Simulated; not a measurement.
**AlH₄+ (singlet): inputs that go wrong at scale of all distances = 1.517**

2 inputs are run for AlH₄+ (singlet) as typed; the log has to tell whether the result can be used and what must change.

Method: the settings change from run to run; program: unnamed code, Gaussian basis.

17 further runs of the same task are left out: 6 for a known fault of the program, 10 that didn't finish, 1 set aside as unsound or not needed.

## 1. What is computed

The geometry derives from a PBE0/def2-TZVP stationary point (not a proven minimum). All distances are scaled together.

5 atoms, charge 1, spin multiplicity 1.

Atoms are counted from 1 here; the program's logs count them from 0.

No contacts short enough for the rule that draws bonds.

As a file:

```xyz
5
charge 1, multiplicity 1
Al    0.00000    0.00000   -0.17995
H     0.00000   -0.58373    2.91633
H     0.00000    0.58373    2.91633
H     0.00000    2.33153   -0.50785
H     0.00000   -2.33153   -0.50785
```

## 2. Input 1

Contents of in.yaml:

```yaml
crystal:
  periodic: [false, false, false]
  atoms:
    - {symbol: Al, position_ang: [0.000000, 0.000000, -0.179946]}
    - {symbol: H, position_ang: [0.000000, -0.583729, 2.916328]}
    - {symbol: H, position_ang: [0.000000, 0.583732, 2.916327]}
    - {symbol: H, position_ang: [0.000000, 2.331530, -0.507849]}
    - {symbol: H, position_ang: [0.000000, -2.331531, -0.507846]}
basis:
  gaussian: {orbitals: cc-pVDZ}
total_charge: 1
correlation: {active_space: {window: {electrons: 6, orbitals: 2}}}
```

The run is started by

```
> dft run in.yaml --threads 1 --pin off --events-out ev --progress --plain --max-ram 2393MiB
```

Output:

```text
Functional definition: HF
  name "HF"
  cite "Fock, Z. Phys. 61, 126 (1930) doi:10.1007/BF01340294"
  parent pbe
  exchange = exact_x
  correlation = 0
355 factors; integrals over basis functions are off by at most 1.2e-3 eV
mean field evaluation 1: about -6630.7012 eV, gradient 6.1e0 eV
mean field evaluation 2: about -6630.7000 eV, gradient 6.1e0 eV
mean field evaluation 4: about -6631.1517 eV, gradient 6.0e-1 eV
mean field evaluation 8: about -6631.1565 eV, gradient 7.0e-5 eV
mean field -6631.15647133 eV, -243.6905055621 hartree, gradient 1.2e-6 eV, S^2 0.000000; 0 other end points of the search recorded, 0 dependent functions left out
reference -6631.15647133 eV, -243.6905055621 hartree; 8, 8 occupied and 30, 30 virtual orbitals, 355 factors
Error: 6 electrons in 2 orbitals form no window around the highest filled level of the reference
```

It took 0.12 s on 1 thread of Arm Neoverse V2, shared host.

Diagnosis: The run stopped with an error. The active window can't be built from these electrons and orbitals. Fix: choose counts that fit the spin, the electrons and the basis.

## 3. Input 2

Contents of in.yaml:

```yaml
crystal:
  periodic: [false, false, false]
  atoms:
    - {symbol: Al, position_ang: [0.000000, 0.000000, -0.179946]}
    - {symbol: H, position_ang: [0.000000, -0.583729, 2.916328]}
    - {symbol: H, position_ang: [0.000000, 0.583732, 2.916327]}
    - {symbol: H, position_ang: [0.000000, 2.331530, -0.507849]}
    - {symbol: H, position_ang: [0.000000, -2.331531, -0.507846]}
basis:
  gaussian: {orbitals: cc-pVDZ}
total_charge: 1
correlation: {method: sc_nevpt2, electrons: outside_noble_gas, active_space: {window: {electrons: 2, orbitals: 2}, states: [{multiplicity: 1, irrep: Sigma, weights: [1]}]}}
accuracy: high
scf: {lower_state_search: off}
```

Launched as before.

Output:

```text
Functional definition: HF
  name "HF"
  cite "Fock, Z. Phys. 61, 126 (1930) doi:10.1007/BF01340294"
  parent pbe
  exchange = exact_x
  correlation = 0
these checks for a lower state are left out or cut short: stability, starts, cluster_reference, orbital_swaps, neighbouring_geometries, increment
767 factors; integrals over basis functions are off by at most 7.3e-9 eV
mean field evaluation 1: about -6630.7004 eV, gradient 6.1e0 eV
mean field evaluation 2: about -6630.7001 eV, gradient 6.1e0 eV
mean field evaluation 4: about -6631.1516 eV, gradient 6.0e-1 eV
mean field evaluation 8: about -6631.1565 eV, gradient 1.0e-4 eV
mean field -6631.15645888 eV, -243.6905051045 hartree, gradient 1.2e-8 eV, S^2 0.000000; 0 other end points of the search recorded, 0 dependent functions left out
reference -6631.15645888 eV, -243.6905051045 hartree; 8, 8 occupied and 30, 30 virtual orbitals, 767 factors
Error: the irrep Sigma is not accepted for these orbitals, which take A1, B1, B2, A2, or 1 to 4
```

Run time: 0.24 s. Hardware: 1 thread of Arm Neoverse V2, shared host.

What is wrong: The run stopped with an error. The symmetry label isn't in the molecule's group. To mend it, name an irrep that the log lists.

## 4. Summary

| input | level | ended | cause | time |
| --- | --- | --- | --- | --- |
| 1 | CASSCF(6,2)/cc-pVDZ | stopped by an error | the active window can't be built from these electrons and orbitals | 0.12 s |
| 2 | NEVPT2(2,2)/cc-pVDZ | stopped by an error | the symmetry label isn't in the molecule's group | 0.24 s |

2 stopped by an error.
